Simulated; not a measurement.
# SiH₃+ (singlet): wave-function methods side by side at distance Si1–H3 = 4.924 Å, aug-cc-pVDZ, part 2 of 2

Gaussian basis; aug-cc-pVDZ, core rule «outside noble gas», up to 5 orbitals frozen.

## Step 12: CASSCF and MRCISD+Q, 6 electrons in 7 orbitals

in.yaml

```yaml
crystal:
  periodic: [false, false, false]
  atoms:
    - {symbol: Si, position_ang: [0.056856, -0.096315, 0.000221]}
    - {symbol: H, position_ang: [1.528799, -0.082087, 0.000125]}
    - {symbol: H, position_ang: [-2.446246, 4.143988, -0.009497]}
    - {symbol: H, position_ang: [-0.666794, -1.378165, 0.003222]}
basis:
  gaussian: {orbitals: aug-cc-pVDZ}
total_charge: 1
correlation: {method: fic_mrcisd_q, electrons: outside_noble_gas, active_space: {window: {electrons: 6, orbitals: 7}, shells: [{species: H, l: s, shell: 1}, {species: Si, l: s, shell: 3}, {species: Si, l: p, shell: 3}]}}
```

The run is started by

```sh
$ dft run in.yaml --threads 1 --pin off --events-out ev --progress --plain --max-ram 4096MiB --backend cpu
```

Output, cut to the lines that bear on the results:

```text
Functional definition: HF
  name "HF"
  cite "Fock, Z. Phys. 61, 126 (1930) doi:10.1007/BF01340294"
  parent pbe
[...]
912 factors; integrals over basis functions are off by at most 1.5e-7 eV
[...]
mean field -7893.31830275 eV, -290.0740973429 hartree, gradient 1.5e-6 eV, S^2 0.000000; 0 other end points of the search recorded, 0 dependent functions left out; unrestricted orbitals would lower it
reference -7893.31830275 eV, -290.0740973429 hartree; 8, 8 occupied and 46, 46 virtual orbitals, 912 factors
state -7898.46868345 eV, -290.2633703424 hartree
contracted CI cycle   1: correlation 0.00000000 eV, 0.0000000000 hartree, residual 8.62e0 eV
contracted CI cycle   2: correlation -1.30290145 eV, -0.0478807450 hartree, residual 1.90e0 eV
contracted CI cycle   3: correlation -1.36588591 eV, -0.0501953814 hartree, residual 4.52e-1 eV
contracted CI cycle   4: correlation -1.36912014 eV, -0.0503142373 hartree, residual 1.08e-1 eV
contracted CI cycle   5: correlation -1.36930273 eV, -0.0503209471 hartree, residual 2.67e-2 eV
contracted CI cycle   6: correlation -1.36931460 eV, -0.0503213833 hartree, residual 6.46e-3 eV
contracted CI cycle   7: correlation -1.36931532 eV, -0.0503214099 hartree, residual 1.72e-3 eV
contracted CI cycle   8: correlation -1.36931537 eV, -0.0503214117 hartree, residual 4.61e-4 eV
state -7898.46868345 eV, -290.2633703424 hartree; corrected -7899.88109483 eV, -290.3152755031 hartree
Total energy: -7899.88109483 eV, -290.3152755031 hartree
Checks for a lower state left out: starts, orbital_swaps
```

Run time: 1.9 s. Hardware: 1 thread of AMD EPYC 7R13, shared host.

From the report: 321 determinants; active occupations 1.97, 1.97, 1.04, 0.96, 0.03, 0.02, 0.01.

## Step 13: CASSCF and NEVPT4(SD), 6 electrons in 7 orbitals

in.yaml

```yaml
crystal:
  periodic: [false, false, false]
  atoms:
    - {symbol: Si, position_ang: [0.056856, -0.096315, 0.000221]}
    - {symbol: H, position_ang: [1.528799, -0.082087, 0.000125]}
    - {symbol: H, position_ang: [-2.446246, 4.143988, -0.009497]}
    - {symbol: H, position_ang: [-0.666794, -1.378165, 0.003222]}
basis:
  gaussian: {orbitals: aug-cc-pVDZ}
total_charge: 1
correlation: {method: fic_nevpt4_sd, electrons: outside_noble_gas, active_space: {window: {electrons: 6, orbitals: 7}, shells: [{species: H, l: s, shell: 1}, {species: Si, l: s, shell: 3}, {species: Si, l: p, shell: 3}]}}
```

The command is unchanged.

Output:

```text
Functional definition: HF
  name "HF"
  cite "Fock, Z. Phys. 61, 126 (1930) doi:10.1007/BF01340294"
  parent pbe
  exchange = exact_x
  correlation = 0
912 factors; integrals over basis functions are off by at most 1.5e-7 eV
mean field evaluation 1: about -7891.0768 eV, gradient 1.0e1 eV
mean field evaluation 2: about -7891.0763 eV, gradient 1.0e1 eV
mean field evaluation 4: about -7893.2369 eV, gradient 3.2e0 eV
mean field evaluation 8: about -7893.3181 eV, gradient 1.3e-1 eV
mean field -7893.31830275 eV, -290.0740973429 hartree, gradient 1.5e-6 eV, S^2 0.000000; 0 other end points of the search recorded, 0 dependent functions left out; unrestricted orbitals would lower it
reference -7893.31830275 eV, -290.0740973429 hartree; 8, 8 occupied and 46, 46 virtual orbitals, 912 factors
state -7898.46868345 eV, -290.2633703424 hartree
state -7898.46868345 eV, -290.2633703424 hartree; corrected -7899.80969254 eV, -290.3126515177 hartree
Total energy: -7899.80969254 eV, -290.3126515177 hartree
Checks for a lower state left out: starts, orbital_swaps
```

It took 1.7 s on 1 thread of AMD EPYC 7R13, shared host.

From the report: 321 determinants; active occupations 1.97, 1.97, 1.04, 0.96, 0.03, 0.02, 0.01.

## Step 14: CASSCF and NEVPT2, 6 electrons in 7 orbitals

in.yaml

```yaml
crystal:
  periodic: [false, false, false]
  atoms:
    - {symbol: Si, position_ang: [0.056856, -0.096315, 0.000221]}
    - {symbol: H, position_ang: [1.528799, -0.082087, 0.000125]}
    - {symbol: H, position_ang: [-2.446246, 4.143988, -0.009497]}
    - {symbol: H, position_ang: [-0.666794, -1.378165, 0.003222]}
basis:
  gaussian: {orbitals: aug-cc-pVDZ}
total_charge: 1
correlation: {method: sc_nevpt2, electrons: outside_noble_gas, active_space: {window: {electrons: 6, orbitals: 7}, shells: [{species: H, l: s, shell: 1}, {species: Si, l: s, shell: 3}, {species: Si, l: p, shell: 3}]}}
```

Launched as before.

Output:

```text
Functional definition: HF
  name "HF"
  cite "Fock, Z. Phys. 61, 126 (1930) doi:10.1007/BF01340294"
  parent pbe
  exchange = exact_x
  correlation = 0
912 factors; integrals over basis functions are off by at most 1.5e-7 eV
mean field evaluation 1: about -7891.0768 eV, gradient 1.0e1 eV
mean field evaluation 2: about -7891.0763 eV, gradient 1.0e1 eV
mean field evaluation 4: about -7893.2369 eV, gradient 3.2e0 eV
mean field evaluation 8: about -7893.3181 eV, gradient 1.3e-1 eV
mean field -7893.31830275 eV, -290.0740973429 hartree, gradient 1.5e-6 eV, S^2 0.000000; 0 other end points of the search recorded, 0 dependent functions left out; unrestricted orbitals would lower it
reference -7893.31830275 eV, -290.0740973429 hartree; 8, 8 occupied and 46, 46 virtual orbitals, 912 factors
state -7898.46868345 eV, -290.2633703424 hartree
state -7898.46868345 eV, -290.2633703424 hartree; corrected -7899.42358737 eV, -290.2984624143 hartree
Total energy: -7899.42358737 eV, -290.2984624143 hartree
Checks for a lower state left out: starts, orbital_swaps
```

Wall time 1.2 s (1 thread of AMD EPYC 7R13, shared host).

From the report: 321 determinants; active occupations 1.97, 1.97, 1.04, 0.96, 0.03, 0.02, 0.01.

## Step 15: Full CI

in.yaml: that of step 14 with these lines changed.

```diff
@@ -10,2 +10,2 @@
 total_charge: 1
-correlation: {method: sc_nevpt2, electrons: outside_noble_gas, active_space: {window: {electrons: 6, orbitals: 7}, shells: [{species: H, l: s, shell: 1}, {species: Si, l: s, shell: 3}, {species: Si, l: p, shell: 3}]}}
+correlation: {method: fci, electrons: outside_noble_gas}
```

The run is started by

```sh
$ dft run in.yaml --threads 2 --pin off --events-out ev --progress --plain --max-ram 24576MiB --backend cuda --devices 0, --max-vram 18GiB
```

Output, cut to the lines that bear on the results:

```text
Functional definition: HF
  name "HF"
  cite "Fock, Z. Phys. 61, 126 (1930) doi:10.1007/BF01340294"
  parent pbe
[...]
912 factors; integrals over basis functions are off by at most 1.5e-7 eV
[...]
mean field -7893.31830275 eV, -290.0740973429 hartree, gradient 1.5e-6 eV, S^2 0.000000; 0 other end points of the search recorded, 0 dependent functions left out; unrestricted orbitals would lower it
[...]
unrestricted determinant -7897.53205325 eV, -290.2289498175 hartree, S^2 1.0048
5 core orbitals not correlated: weight in the atoms' cores, before any rotation towards them, 1.000 or more for the frozen orbitals, at most 0.000 for the correlated occupied ones
reference -7893.31830275 eV, -290.0740973429 hartree; 3, 3 occupied and 46, 46 virtual orbitals, 912 factors
state -7899.88293864 eV, -290.3153432621 hartree
Total energy: -7899.88293864 eV, -290.3153432621 hartree
```

Run time: 18 s. Hardware: 1 × H100 (card shared with other runs) with 2 threads of AMD EPYC 7R13, shared host; peak host memory 0.84 GiB.

From the report: 85,404,472 determinants, symmetry A1.

## Step 16: Natural occupations

Natural occupations of the FCI state about the gap (report; correlated orbitals 1 to 10): 1.953, 1.945, 1.034, 0.955, 0.026, 0.021, 0.021, 0.009, 0.009, 0.006. The count of effectively unpaired electrons, Σ n²(2 − n)², is 2.02; a single determinant of this spin has 0.

## Step 17: Misses and costs

The yardstick is full CI for this spin, exact in this basis with these frozen cores. Rows without a time come out of other runs: HF, MP2 and CCSD of CCSD(T), CCSDT of CCSDT(Q), CASSCF and MRCISD of the multireference runs.

Differences are taken before rounding.

| method | energy from the lowest RHF (kJ/mol) | from FCI (kJ/mol) | time |
| --- | --- | --- | --- |
| RHF | 0.0 | +633.4 |  |
| UHF | -406.6 | +226.8 |  |
| RMP2 | -453.7 | +179.7 |  |
| UMP2 | -572.5 | +60.9 |  |
| CISD | -511.0 | +122.4 | 0.91 s |
| RCCSD | -596.4 | +37.0 |  |
| UCCSD | -628.0 | +5.4 |  |
| RCCSD(T) | -662.8 | -29.4 | 2.4 s |
| UCCSD(T) | -631.8 | +1.5 | 2.8 s |
| BCCD(T) | -644.4 | -11.0 | 3.2 s |
| RCCSDT | -632.2 | +1.2 |  |
| UCCSDT | -633.3 | +0.1 |  |
| RCCSDT(Q) | -634.3 | -0.9 | 13 s |
| UCCSDT(Q) | -633.3 | +0.1 | 24 s |
| RCCSDTQ | -633.4 | 0.0 | 13 s (GPU) |
| CASSCF pair | -402.5 | +230.9 |  |
| NEVPT2 pair | -571.6 | +61.7 | 0.55 s |
| MRCISD pair | -622.6 | +10.8 |  |
| MRCISD+Q pair | -635.2 | -1.8 | 4.7 s (GPU) |
| CASSCF valence | -496.9 | +136.5 |  |
| NEVPT2 valence | -589.1 | +44.3 | 1.2 s |
| NEVPT4(SD) valence | -626.3 | +7.1 | 1.7 s |
| MRCISD valence | -629.1 | +4.3 |  |
| MRCISD+Q valence | -633.2 | +0.2 | 1.9 s |
| FCI | -633.4 | 0 | 18 s (GPU) |

Some runs used a GPU and others CPU threads alone; cost is compared among the CPU runs only.

Among the levels timed on like hardware, those that no quicker one beats, quickest first: NEVPT2 pair (0.55 s, +61.7 kJ/mol); NEVPT2 valence (1.2 s, +44.3 kJ/mol); NEVPT4(SD) valence (1.7 s, +7.1 kJ/mol); MRCISD+Q valence (1.9 s, +0.2 kJ/mol); UCCSDT(Q) (24 s, +0.1 kJ/mol).

The program flags RCCSD(T), BCCD(T), RCCSDT(Q), RCCSDTQ as in doubt (see the logs), so those rows may rest on another solution; read them beside their warnings.

## Step 18: Outcome

This closing draws on all 2 parts.

| quantity | value |
| --- | --- |
| FCI below the RHF energy | -6.5646 eV |
| RMP2 from FCI | +179.7 kJ/mol |
| UMP2 from FCI | +60.9 kJ/mol |
| RCCSD from FCI | +37.0 kJ/mol |
| RCCSD(T) from FCI | -29.4 kJ/mol |
| UCCSD(T) from FCI | +1.5 kJ/mol |
| RCCSDT(Q) from FCI | -0.9 kJ/mol |
| UCCSDT(Q) from FCI | +0.1 kJ/mol |
| NEVPT2 pair from FCI | +61.7 kJ/mol |
| MRCISD+Q pair from FCI | -1.8 kJ/mol |
| NEVPT2 valence from FCI | +44.3 kJ/mol |
| levels within 1 kcal/mol (43 meV) | UCCSD(T), RCCSDT, UCCSDT, RCCSDT(Q), UCCSDT(Q), RCCSDTQ, MRCISD+Q pair, MRCISD+Q valence |
| T1 diagnostic | 0.164 |
| effectively unpaired electrons | 2.02 |

In words: RCCSD(T) misses by -29.4 kJ/mol, 4.6 % of the correlation energy. CCSD(T) misses by -29.4 kJ/mol on the restricted determinant and by +1.5 kJ/mol on the unrestricted one; the two need not hold the same state or core. RCCSD(T), BCCD(T), RCCSDT(Q), MRCISD+Q pair fall below full CI, which methods that aren't variational can do. With 2.0 effectively unpaired electrons against 0 the state is strongly multireference. Of the multireference levels listed MRCISD+Q valence comes nearest in total energy (+0.2 kJ/mol), which doesn't show that its space is the better one. These misses are within one basis, not against nature.

UCCSDT(Q) reaches 0.1 kJ/mol from the reference in 24 s; the quickest level in the cost chart, NEVPT2 pair, takes 0.55 s and misses by 61.7 kJ/mol.
